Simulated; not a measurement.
According to plane-wave PAW PBE, Te2Pt in the trigonal phase (P-3m1; Te on 2d, Pt on 1a) relaxes to a = 4.088 Å, c = 5.394 Å. Te has 3 nearest neighbours from 2.73 Å (trigonal pyramidal); Pt has 6 nearest neighbours from 2.73 Å (octahedral). Its formation energy from the elements is -0.39 eV/atom, with no fitted shifts.

Electronic character: metallic (no gap).

Measured, for comparison: a (Å) 4.026 [temperature not stated; as given in arXiv:2312.15371] against 4.088; c (Å) 5.221 [temperature not stated; as given in arXiv:2312.15371] against 5.394. The calculation is for a static lattice.

The cell was relaxed with PBE under the symmetry of its start. The run is not spin-polarised. A crystal of weakly bound layers computed without a dispersion correction: the cell and the soft elastic constants depend strongly on that. The references are the lowest solids computed at this level, not always the standard phases. Spin–orbit coupling is left out wherever it is not named.

Potentials: the later of the program's two PAW sets.
